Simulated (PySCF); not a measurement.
**BCl: changing the method**

Starting from one script, swap the method and compare what comes out for BCl.

Method: method and basis as typed in the scripts; program: PySCF 2.14.0.

**1. The system as given**

BCl: 2 atoms, charge 0, spin multiplicity 1.

Bond lengths: B1–Cl2 1.446 Å.

**2. The base run**

input.py reads:

```python
from pyscf import gto, dft

mol = gto.M(
    atom='B 0 0 0; Cl 0 0 1.446',
    basis='3-21g',
    charge=0,
    spin=0,
    verbose=4,
)
mf = dft.UKS(mol, xc='mn15')
mf.kernel()
mf.stability(internal=True, external=True)
mf.dip_moment()
print('orbital energies (hartree):', [e[max(0, n-3):n+3].round(4) for e, n in zip(mf.mo_energy, mol.nelec)])
```

On the command line:

```sh
$ OMP_NUM_THREADS=1 python input.py
```

Its log is not repeated here.

Base result: E(SCF) = -482.140696 Eh, 7 cycles, μ = 2.20 D, internal stable; real -> complex stable; UHF/UKS -> GHF/GKS stable.

The bond length is a typed value, not an optimised one.

**3. RKS**

Edit 1 changes SCF type: UKS → RKS.

input.py reads:

```python
from pyscf import gto, dft

mol = gto.M(
    atom='B 0 0 0; Cl 0 0 1.446',
    basis='3-21g',
    charge=0,
    spin=0,
    verbose=4,
)
mf = dft.RKS(mol, xc='mn15')
mf.kernel()
mf.stability(internal=True, external=True)
mf.dip_moment()
print('orbital energies (hartree):', mf.mo_energy[..., max(0, mol.nelec[1]-3):mol.nelec[0]+3].round(4))
```

On the command line:

```sh
$ OMP_NUM_THREADS=1 python input.py
```

The log of the run:

```text
PySCF version 2.14.0

[INPUT] verbose = 4
[INPUT] num. atoms = 2
[INPUT] num. electrons = 22
[INPUT] charge = 0
[INPUT] spin (= nelec alpha-beta = 2S) = 0
[INPUT] symmetry False subgroup None
[INPUT] Mole.unit = angstrom
[INPUT] Symbol           X                Y                Z      unit          X                Y                Z       unit  Magmom
[INPUT]  1 B      0.000000000000   0.000000000000   0.000000000000 AA    0.000000000000   0.000000000000   0.000000000000 Bohr   0.0
[INPUT]  2 Cl     0.000000000000   0.000000000000   1.446000000000 AA    0.000000000000   0.000000000000   2.732543976121 Bohr   0.0

nuclear repulsion = 31.1065442103734
number of shells = 12
number of NR pGTOs = 42
number of NR cGTOs = 22
basis = 3-21g
ecp = {}

******** <class 'pyscf.dft.rks.RKS'> ********
method = RKS
initial guess = minao
damping factor = 0
level_shift factor = 0
DIIS = <class 'pyscf.scf.diis.CDIIS'>
diis_start_cycle = 1
diis_space = 8
diis_damp = 0
SCF conv_tol = 1e-09
SCF conv_tol_grad = None
SCF max_cycles = 50
direct_scf = True
direct_scf_tol = 1e-13
XC library pyscf.dft.libxc version 7.0.0
    S. Lehtola, C. Steigemann, M. J.T. Oliveira, and M. A.L. Marques.,  SoftwareX 7, 1–5 (2018)
XC functionals = mn15
    H. S. Yu, X. He, S. L. Li, and D. G. Truhlar.,  Chem. Sci. 7, 5032-5051 (2016)
    H. S. Yu, X. He, S. L. Li, and D. G. Truhlar.,  Chem. Sci. 7, 5032-5051 (2016)
radial grids:
    Treutler-Ahlrichs [JCP 102, 346 (1995); DOI:10.1063/1.469408] (M4) radial grids

becke partition: Becke, JCP 88, 2547 (1988); DOI:10.1063/1.454033
pruning grids: <function nwchem_prune>
grids dens level: 3
symmetrized grids: False
atomic radii adjust function: <function treutler_atomic_radii_adjust>
small_rho_cutoff = 0
Set gradient conv threshold to 3.16228e-05
Initial guess from minao.
tot grids = 32928
init E= -482.369974596268
  HOMO = -0.243473398124838  LUMO = -0.0301708528909373  gap/eV = 5.80426
cycle= 1 E= -482.134505519007  delta_E= 0.235  |g|= 0.124  |ddm|= 1.78
  HOMO = -0.266743494718393  LUMO = -0.00596999959719417  gap/eV = 7.09601
cycle= 2 E= -482.138305721306  delta_E= -0.0038  |g|= 0.0921  |ddm|= 0.614
  HOMO = -0.25467864289332  LUMO = 0.00265223205637236  gap/eV = 7.00233
cycle= 3 E= -482.140587910268  delta_E= -0.00228  |g|= 0.019  |ddm|= 0.166
  HOMO = -0.258304463092086  LUMO = 0.00182029357803567  gap/eV = 7.07836
cycle= 4 E= -482.140695657649  delta_E= -0.000108  |g|= 0.000998  |ddm|= 0.025
  HOMO = -0.258595186689048  LUMO = 0.00155846356568449  gap/eV = 7.07914
cycle= 5 E= -482.140696143619  delta_E= -4.86e-07  |g|= 0.000294  |ddm|= 0.00333
  HOMO = -0.25845542979939  LUMO = 0.00167911635261003  gap/eV = 7.07862
cycle= 6 E= -482.140696175128  delta_E= -3.15e-08  |g|= 2.16e-05  |ddm|= 0.000803
  HOMO = -0.258456753104655  LUMO = 0.00167289930198941  gap/eV = 7.07849
cycle= 7 E= -482.14069617536  delta_E= -2.32e-10  |g|= 1.38e-06  |ddm|= 0.00011
  HOMO = -0.258457225344814  LUMO = 0.00167279991986071  gap/eV = 7.07850
Extra cycle  E= -482.14069617536  delta_E= -3.41e-13  |g|= 1.05e-06  |ddm|= 6.77e-06
converged SCF energy = -482.14069617536
rhf_internal: lowest eigs of H = [1.02118174 1.02118184 1.4747096 ]
<class 'pyscf.dft.rks.RKS'> wavefunction is stable in the internal stability analysis
rhf_real2complex: lowest eigs of H = [0.10846534 0.10846537 0.33315457]
<class 'pyscf.dft.rks.RKS'> wavefunction is stable in the real -> complex stability analysis
rhf_external: lowest eigs of H = [0.0840819  0.08408202 0.31023362]
<class 'pyscf.dft.rks.RKS'> wavefunction is stable in the RHF/RKS -> UHF/UKS stability analysis
Dipole moment(X, Y, Z, Debye):  0.00000, -0.00000,  2.19784
orbital energies (hartree): [-0.4848 -0.4848 -0.2585  0.0017  0.0017  0.2262]
```

Wall time 3.6 s (1 thread of Arm Neoverse V1, shared host).

This run: E(SCF) = -482.140696 Eh (no change), 7 cycles, μ = 2.20 D, internal stable; real -> complex stable; RHF/RKS -> UHF/UKS stable.

**4. NEVPT2 (ROHF)**

Edit 2 changes step after the SCF: stability → nevpt2; SCF type: UKS → ROHF; functional: mn15 → none (Hartree–Fock); active space: none → 6 electrons in 6 orbitals.

input.py reads:

```python
from pyscf import gto, scf, mcscf, mrpt

mol = gto.M(
    atom='B 0 0 0; Cl 0 0 1.446',
    basis='3-21g',
    charge=0,
    spin=0,
    verbose=4,
)
mf = scf.ROHF(mol)
mf.kernel()
mc = mcscf.CASSCF(mf, 6, 6)
mc.kernel()
mc.analyze()
mrpt.NEVPT(mc).kernel()
mf.dip_moment()
print('orbital energies (hartree):', mf.mo_energy[..., max(0, mol.nelec[1]-3):mol.nelec[0]+3].round(4))
```

On the command line:

```sh
$ OMP_NUM_THREADS=1 python input.py
```

The log of the run:

```text
[... 20 set-up lines left out, the same as in an earlier log ...]
******** <class 'pyscf.scf.rohf.ROHF'> ********
method = ROHF
[... 12 set-up lines left out, the same as in an earlier log ...]
num. doubly occ = 11  num. singly occ = 0
[... 1 set-up line left out, the same as in an earlier log ...]
init E= -482.038894077906
  HOMO = -0.219327969752104  LUMO = 0.0701756146357564  gap/eV = 7.87779
cycle= 1 E= -481.688260732089  delta_E= 0.351  |g|= 0.182  |ddm|= 1.31
  HOMO = -0.374986952028079  LUMO = 0.0928220256379683  gap/eV = 12.72973
cycle= 2 E= -481.701229818736  delta_E= -0.013  |g|= 0.0483  |ddm|= 0.258
  HOMO = -0.34826489096465  LUMO = 0.11413618585914  gap/eV = 12.58257
cycle= 3 E= -481.702186116847  delta_E= -0.000956  |g|= 0.0172  |ddm|= 0.0782
  HOMO = -0.351461751699529  LUMO = 0.112829067063367  gap/eV = 12.63400
cycle= 4 E= -481.702311863876  delta_E= -0.000126  |g|= 0.00329  |ddm|= 0.0286
  HOMO = -0.352317449884795  LUMO = 0.11198856671785  gap/eV = 12.63441
cycle= 5 E= -481.70231812644  delta_E= -6.26e-06  |g|= 0.000637  |ddm|= 0.00812
  HOMO = -0.352192688192998  LUMO = 0.112118024982097  gap/eV = 12.63454
cycle= 6 E= -481.702318414723  delta_E= -2.88e-07  |g|= 0.000134  |ddm|= 0.00259
  HOMO = -0.352200151997617  LUMO = 0.112123952363515  gap/eV = 12.63490
cycle= 7 E= -481.702318426248  delta_E= -1.15e-08  |g|= 1.9e-05  |ddm|= 0.000545
  HOMO = -0.352202743690575  LUMO = 0.112121033782672  gap/eV = 12.63489
cycle= 8 E= -481.702318426511  delta_E= -2.63e-10  |g|= 1.96e-06  |ddm|= 5.8e-05
  HOMO = -0.352202850408318  LUMO = 0.112120962559107  gap/eV = 12.63489
Extra cycle  E= -481.702318426513  delta_E= -1.82e-12  |g|= 5.85e-07  |ddm|= 3.93e-06
converged SCF energy = -481.702318426513

******** <class 'pyscf.mcscf.mc1step.CASSCF'> ********
CAS (3e+3e, 6o), ncore = 8, nvir = 8
max_cycle_macro = 50
max_cycle_micro = 4
conv_tol = 1e-07
conv_tol_grad = None
orbital rotation max_stepsize = 0.02
orbital rotation threshold for CI restart = 0.01
augmented hessian ah_max_cycle = 30
augmented hessian ah_conv_tol = 1e-12
augmented hessian ah_linear dependence = 1e-14
augmented hessian ah_level shift = 1e-08
augmented hessian ah_start_tol = 2.5
augmented hessian ah_start_cycle = 3
augmented hessian ah_grad_trust_region = 3
kf_trust_region = 3
kf_interval = 4
ci_response_space = 4
ci_grad_trust_region = 3
with_dep4 0
natorb = False
canonicalization = True
sorting_mo_energy = False
ao2mo_level = 2
internal_rotation = False
******** <class 'pyscf.fci.direct_spin1.FCISolver'> ********
max. cycles = 50
conv_tol = 1e-08
davidson only = False
linear dependence = 1e-12
level shift = 0.001
max iter space = 12
nroots = 1
pspace_size = 400
spin = None
CASCI E = -481.731230819147  S^2 = 0.0000000
Set conv_tol_grad to 0.000316228
macro iter   1 ( 21 JK    4 micro), CASSCF E = -481.741795757199  dE = -1.05649381e-02  S^2 = 0.0000000
               |grad[o]|=0.0273  |grad[c]|=0.0145  |ddm|=0.0413  |maxRot[o]|=0.311
macro iter   2 ( 21 JK    4 micro), CASSCF E = -481.745949266815  dE = -4.15350962e-03  S^2 = 0.0000000
               |grad[o]|=0.0147  |grad[c]|=0.00658  |ddm|=0.00434  |maxRot[o]|=0.309
macro iter   3 ( 16 JK    4 micro), CASSCF E = -481.746839640604  dE = -8.90373789e-04  S^2 = 0.0000000
               |grad[o]|=0.00589  |grad[c]|=0.00345  |ddm|=0.00979  |maxRot[o]|=0.214
macro iter   4 (  7 JK    3 micro), CASSCF E = -481.746847555791  dE = -7.91518687e-06  S^2 = 0.0000000
               |grad[o]|=0.00167  |grad[c]|=0.000169  |ddm|=0.00158  |maxRot[o]|=0.0188
macro iter   5 (  3 JK    1 micro), CASSCF E = -481.746847566078  dE = -1.02874651e-08  S^2 = 0.0000000
               |grad[o]|=7.03e-05  |grad[c]|=5.17e-05  |ddm|=7.17e-05  |maxRot[o]|=0.000401
1-step CASSCF converged in   5 macro ( 68 JK  16 micro) steps
CASSCF canonicalization
Density matrix diagonal elements [1.98749897 1.98749897 1.89734878 0.05876987 0.05876987 0.01011355]
CASSCF energy = -481.746847566078
CASCI E = -481.746847566078  E(CI) = -8.46527276543429  S^2 = 0.0000000
Natural occ [1.98813411 1.98813411 1.89849956 0.05813473 0.05813473 0.00896277]
Natural orbital (expansion on meta-Lowdin AOs) in CAS space
               #1        #2        #3        #4        #5
0 B 1s          -0.00000   0.00000  -0.00130  -0.00000  -0.00000
0 B 2s          -0.00000  -0.00000   0.83623   0.00000   0.00000
0 B 3s          -0.00000   0.00000   0.10849   0.00000   0.00000
0 B 2px         -0.01172   0.37500  -0.00000   0.91986   0.10787
0 B 2py          0.37500   0.01172   0.00000  -0.10787   0.91986
0 B 2pz          0.00000   0.00000  -0.53289   0.00000   0.00000
0 B 3px          0.00135  -0.04314   0.00000  -0.01161  -0.00136
0 B 3py         -0.04314  -0.00135   0.00000   0.00136  -0.01161
0 B 3pz         -0.00000   0.00000   0.04498   0.00000  -0.00000
1 Cl 1s         -0.00000  -0.00000   0.00077   0.00000   0.00000
1 Cl 2s          0.00000  -0.00000  -0.00389  -0.00000  -0.00000
1 Cl 3s         -0.00000   0.00000  -0.05232  -0.00000  -0.00000
1 Cl 4s          0.00000  -0.00000   0.01250  -0.00000  -0.00000
1 Cl 2px         0.00032  -0.01021   0.00000   0.00018   0.00002
1 Cl 2py        -0.01021  -0.00032   0.00000  -0.00002   0.00018
1 Cl 2pz         0.00000  -0.00000   0.00363  -0.00000  -0.00000
1 Cl 3px        -0.02892   0.92509  -0.00000  -0.37392  -0.04385
1 Cl 3py         0.92509   0.02892  -0.00000   0.04385  -0.37392
1 Cl 3pz        -0.00000  -0.00000  -0.00098   0.00000   0.00000
1 Cl 4px         0.00079  -0.02530  -0.00000  -0.01839  -0.00216
1 Cl 4py        -0.02530  -0.00079  -0.00000   0.00216  -0.01839
1 Cl 4pz         0.00000   0.00000   0.00451   0.00000   0.00000
               #6
0 B 1s           0.00160
0 B 2s          -0.16395
0 B 3s          -0.77249
0 B 2px          0.00000
0 B 2py          0.00000
0 B 2pz         -0.40451
0 B 3px         -0.00000
0 B 3py          0.00000
0 B 3pz          0.36510
1 Cl 1s          0.00023
1 Cl 2s         -0.00041
1 Cl 3s          0.20308
1 Cl 4s         -0.04565
1 Cl 2px         0.00000
1 Cl 2py         0.00000
1 Cl 2pz         0.00258
1 Cl 3px        -0.00000
1 Cl 3py        -0.00000
1 Cl 3pz        -0.18931
1 Cl 4px         0.00000
1 Cl 4py         0.00000
1 Cl 4pz        -0.01645
<mo_coeff-mcscf|mo_coeff-hf>  1      1        1.00000000
<mo_coeff-mcscf|mo_coeff-hf>  2      2        0.99999973
<mo_coeff-mcscf|mo_coeff-hf>  3      3        0.99999963
<mo_coeff-mcscf|mo_coeff-hf>  4      5        0.96183573
<mo_coeff-mcscf|mo_coeff-hf>  5      4        0.96183573
<mo_coeff-mcscf|mo_coeff-hf>  6      6        0.99994084
<mo_coeff-mcscf|mo_coeff-hf>  7      7        0.99913963
<mo_coeff-mcscf|mo_coeff-hf>  8      8        0.97920459
<mo_coeff-mcscf|mo_coeff-hf>  9      9        0.99998230
<mo_coeff-mcscf|mo_coeff-hf>  10     10       0.99998230
<mo_coeff-mcscf|mo_coeff-hf>  11     11       0.97823412
<mo_coeff-mcscf|mo_coeff-hf>  12     12       0.96941322
<mo_coeff-mcscf|mo_coeff-hf>  13     13       0.96941322
<mo_coeff-mcscf|mo_coeff-hf>  14     18      -0.56953516
<mo_coeff-mcscf|mo_coeff-hf>  14     21       0.67202721
<mo_coeff-mcscf|mo_coeff-hf>  15     14      -0.92294300
<mo_coeff-mcscf|mo_coeff-hf>  16     15       0.93559145
<mo_coeff-mcscf|mo_coeff-hf>  17     16       0.97241995
<mo_coeff-mcscf|mo_coeff-hf>  18     17       0.97241995
<mo_coeff-mcscf|mo_coeff-hf>  19     19      -0.53231298
<mo_coeff-mcscf|mo_coeff-hf>  19     20       0.82968252
<mo_coeff-mcscf|mo_coeff-hf>  20     19       0.82968252
<mo_coeff-mcscf|mo_coeff-hf>  20     20       0.53231298
<mo_coeff-mcscf|mo_coeff-hf>  21     18       0.74708554
<mo_coeff-mcscf|mo_coeff-hf>  21     21       0.66302897
<mo_coeff-mcscf|mo_coeff-hf>  22     22       0.99315852
** Largest CI components **
  [alpha occ-orbitals] [beta occ-orbitals]            CI coefficient
  [0 1 2]              [0 1 2]                        -0.967299065110
  [0 1 3]              [0 1 3]                         0.150937116331
  [0 1 4]              [0 1 4]                         0.150937116331
 ** Mulliken pop on meta-lowdin orthogonal AOs  **
 ** Mulliken pop  **
pop of  0 B 1s            1.99974
pop of  0 B 2s            1.56995
pop of  0 B 3s            0.04508
pop of  0 B 2px           0.32975
pop of  0 B 2py           0.32975
pop of  0 B 2pz           0.97053
pop of  0 B 3px           0.00373
pop of  0 B 3py           0.00373
pop of  0 B 3pz           0.03644
pop of  1 Cl 1s           1.99999
pop of  1 Cl 2s           1.99959
pop of  1 Cl 3s           1.66824
pop of  1 Cl 4s           0.00913
pop of  1 Cl 2px          1.99993
pop of  1 Cl 2py          1.99993
pop of  1 Cl 2pz          1.99980
pop of  1 Cl 3px          1.71152
pop of  1 Cl 3py          1.71152
pop of  1 Cl 3pz          1.59707
pop of  1 Cl 4px          0.00135
pop of  1 Cl 4py          0.00135
pop of  1 Cl 4pz          0.01191
 ** Mulliken atomic charges  **
charge of    0B =     -0.28868
charge of    1Cl =      0.28868
Mulliken spin population analysis on meta-Lowdin AOs:
 ** Mulliken pop on meta-lowdin orthogonal AOs  **
 ** Mulliken pop  **
pop of  0 B 1s           -0.00000
pop of  0 B 2s            0.00000
pop of  0 B 3s           -0.00000
pop of  0 B 2px           0.00000
pop of  0 B 2py           0.00000
pop of  0 B 2pz           0.00000
pop of  0 B 3px           0.00000
pop of  0 B 3py          -0.00000
pop of  0 B 3pz          -0.00000
pop of  1 Cl 1s           0.00000
pop of  1 Cl 2s           0.00000
pop of  1 Cl 3s           0.00000
pop of  1 Cl 4s          -0.00000
pop of  1 Cl 2px          0.00000
pop of  1 Cl 2py          0.00000
pop of  1 Cl 2pz         -0.00000
pop of  1 Cl 3px         -0.00000
pop of  1 Cl 3py          0.00000
pop of  1 Cl 3pz          0.00000
pop of  1 Cl 4px          0.00000
pop of  1 Cl 4py         -0.00000
pop of  1 Cl 4pz         -0.00000
 ** Mulliken atomic charges  **
charge of    0B =      5.00000
charge of    1Cl =     17.00000
spop of 0 B 1s         -0.00000
spop of 0 B 2s          0.00000
spop of 0 B 3s         -0.00000
spop of 0 B 2px         0.00000
spop of 0 B 2py         0.00000
spop of 0 B 2pz         0.00000
spop of 0 B 3px         0.00000
spop of 0 B 3py        -0.00000
spop of 0 B 3pz        -0.00000
spop of 1 Cl 1s         0.00000
spop of 1 Cl 2s         0.00000
spop of 1 Cl 3s         0.00000
spop of 1 Cl 4s        -0.00000
spop of 1 Cl 2px        0.00000
spop of 1 Cl 2py        0.00000
spop of 1 Cl 2pz       -0.00000
spop of 1 Cl 3px       -0.00000
spop of 1 Cl 3py        0.00000
spop of 1 Cl 3pz        0.00000
spop of 1 Cl 4px        0.00000
spop of 1 Cl 4py       -0.00000
spop of 1 Cl 4pz       -0.00000
Mulliken atomic spins:
spin of  0B =      0.00000
spin of  1Cl =      0.00000

******** <class 'pyscf.mrpt.nevpt2.NEVPT'> ********
NEVPT2 (3e+3e, 6o), ncore = 8, nvir = 8
root = 0
Natural occ [1.98813411 1.98813411 1.89849956 0.05813473 0.05813473 0.00896277]
Natural orbital (expansion on meta-Lowdin AOs) in CAS space
               #1        #2        #3        #4        #5
0 B 1s          -0.00000   0.00000  -0.00130  -0.00000  -0.00000
0 B 2s          -0.00000  -0.00000   0.83623   0.00000   0.00000
0 B 3s          -0.00000   0.00000   0.10849   0.00000   0.00000
0 B 2px         -0.01172   0.37500  -0.00000   0.91986   0.10787
0 B 2py          0.37500   0.01172   0.00000  -0.10787   0.91986
0 B 2pz          0.00000   0.00000  -0.53289   0.00000   0.00000
0 B 3px          0.00135  -0.04314   0.00000  -0.01161  -0.00136
0 B 3py         -0.04314  -0.00135   0.00000   0.00136  -0.01161
0 B 3pz         -0.00000   0.00000   0.04498   0.00000  -0.00000
1 Cl 1s         -0.00000  -0.00000   0.00077   0.00000   0.00000
1 Cl 2s          0.00000  -0.00000  -0.00389  -0.00000  -0.00000
1 Cl 3s         -0.00000   0.00000  -0.05232  -0.00000  -0.00000
1 Cl 4s          0.00000  -0.00000   0.01250  -0.00000  -0.00000
1 Cl 2px         0.00032  -0.01021   0.00000   0.00018   0.00002
1 Cl 2py        -0.01021  -0.00032   0.00000  -0.00002   0.00018
1 Cl 2pz         0.00000  -0.00000   0.00363  -0.00000  -0.00000
1 Cl 3px        -0.02892   0.92509  -0.00000  -0.37392  -0.04385
1 Cl 3py         0.92509   0.02892  -0.00000   0.04385  -0.37392
1 Cl 3pz        -0.00000  -0.00000  -0.00098   0.00000   0.00000
1 Cl 4px         0.00079  -0.02530  -0.00000  -0.01839  -0.00216
1 Cl 4py        -0.02530  -0.00079  -0.00000   0.00216  -0.01839
1 Cl 4pz         0.00000   0.00000   0.00451   0.00000   0.00000
               #6
0 B 1s           0.00160
0 B 2s          -0.16395
0 B 3s          -0.77249
0 B 2px          0.00000
0 B 2py          0.00000
0 B 2pz         -0.40451
0 B 3px         -0.00000
0 B 3py          0.00000
0 B 3pz          0.36510
1 Cl 1s          0.00023
1 Cl 2s         -0.00041
1 Cl 3s          0.20308
1 Cl 4s         -0.04565
1 Cl 2px         0.00000
1 Cl 2py         0.00000
1 Cl 2pz         0.00258
1 Cl 3px        -0.00000
1 Cl 3py        -0.00000
1 Cl 3pz        -0.18931
1 Cl 4px         0.00000
1 Cl 4py         0.00000
1 Cl 4pz        -0.01645
<CAS-nat-orb|mo-hf>  9      9        0.99324412
<CAS-nat-orb|mo-hf>  10     10       0.99324412
<CAS-nat-orb|mo-hf>  11     11       0.97831991
<CAS-nat-orb|mo-hf>  12     12       0.96886506
<CAS-nat-orb|mo-hf>  13     13       0.96886506
<CAS-nat-orb|mo-hf>  14     18      -0.56983713
<CAS-nat-orb|mo-hf>  14     21       0.67217534
Sr    (-1)',   E = -0.00617975636308
Si    (+1)',   E = -0.00195974075920
Sijrs (0)  ,   E = -0.01228060399177
Sijr  (+1) ,   E = -0.00292230411205
Srsi  (-1) ,   E = -0.01330305767871
Srs   (-2) ,   E = -0.00816688661926
Sij   (+2) ,   E = -0.00055469147296
Sir   (0)' ,   E = -0.01553677285060
Nevpt2 Energy = -0.060903813847629
Dipole moment(X, Y, Z, Debye):  0.00000,  0.00000,  2.04635
orbital energies (hartree): [-0.5793 -0.5793 -0.3522  0.1121  0.1121  0.3201]
```

Run time: 2.6 s. Hardware: 1 thread of Arm Neoverse V1, shared host.

This run: E(SCF) = -481.702318 Eh, 8 cycles, E(CAS) − E(SCF) = -0.04453 Eh, NEVPT2 = -0.06090 Eh, μ = 2.05 D (of the SCF density).

Natural occupations of the active orbitals: 1.99, 1.99, 1.90, 0.06, 0.06, 0.01. 

**5. SCF alone**

Edit 3 changes step after the SCF: stability → none.

input.py, as its differences from that of step 2:

```diff
@@ -11,3 +11,2 @@
 mf.kernel()
-mf.stability(internal=True, external=True)
 mf.dip_moment()
```

On the command line:

```sh
$ OMP_NUM_THREADS=1 python input.py
```

The log of the run:

```text
[... 20 set-up lines left out, the same as in an earlier log ...]
******** <class 'pyscf.dft.uks.UKS'> ********
method = UKS
[... 12 set-up lines left out, the same as in an earlier log ...]
number electrons alpha = 11  beta = 11
[... 16 set-up lines left out, the same as in an earlier log ...]
init E= -482.303739763937
[... the frontier-level lines of each cycle are left out ...]
cycle= 1 E= -482.132553708067  delta_E= 0.171  |g|= 0.102  |ddm|= 1.28
cycle= 2 E= -482.136947682629  delta_E= -0.00439  |g|= 0.0809  |ddm|= 0.448
cycle= 3 E= -482.140576967172  delta_E= -0.00363  |g|= 0.0143  |ddm|= 0.143
cycle= 4 E= -482.140694945758  delta_E= -0.000118  |g|= 0.00123  |ddm|= 0.0192
cycle= 5 E= -482.14069608877  delta_E= -1.14e-06  |g|= 0.000333  |ddm|= 0.00317
cycle= 6 E= -482.140696175026  delta_E= -8.63e-08  |g|= 1.52e-05  |ddm|= 0.0011
cycle= 7 E= -482.140696175353  delta_E= -3.27e-10  |g|= 1.86e-06  |ddm|= 0.000123
Extra cycle  E= -482.140696175359  delta_E= -6.03e-12  |g|= 9.29e-07  |ddm|= 1.9e-05
converged SCF energy = -482.140696175359  <S^2> = 4.8352433e-12  2S+1 = 1
Dipole moment(X, Y, Z, Debye): -0.00000, -0.00000,  2.19784
orbital energies (hartree): [array([-0.4848, -0.4848, -0.2585,  0.0017,  0.0017,  0.2262]), array([-0.4848, -0.4848, -0.2585,  0.0017,  0.0017,  0.2262])]
```

Run time: 1.7 s. Hardware: 1 thread of Arm Neoverse V1, shared host.

Outcome: E(SCF) = -482.140696 Eh (no change), 7 cycles, μ = 2.20 D.

**6. All runs together**

```csv
run,E(SCF) (hartree),from base (eV),cycles,gap (eV),SCF dipole (D),after the SCF
base,-482.140696,0,7,7.08,2.20,stable
RKS,-482.140696,0.0000,7,7.08,2.20,stable
NEVPT2 (ROHF),-481.702318,not comparable,8,n/a,2.05,"NEVPT2 correlation -2.869 eV (from the SCF energy, the CASSCF gain included)"
SCF alone,-482.140696,0.0000,7,7.08,2.20,n/a
```

Wall time on 1 thread of Arm Neoverse V1, shared host, start-up included: base 6.6 s; RKS 3.6 s; NEVPT2 (ROHF) 2.6 s; SCF alone 1.7 s.

In words: With RKS the SCF ends at the base energy.
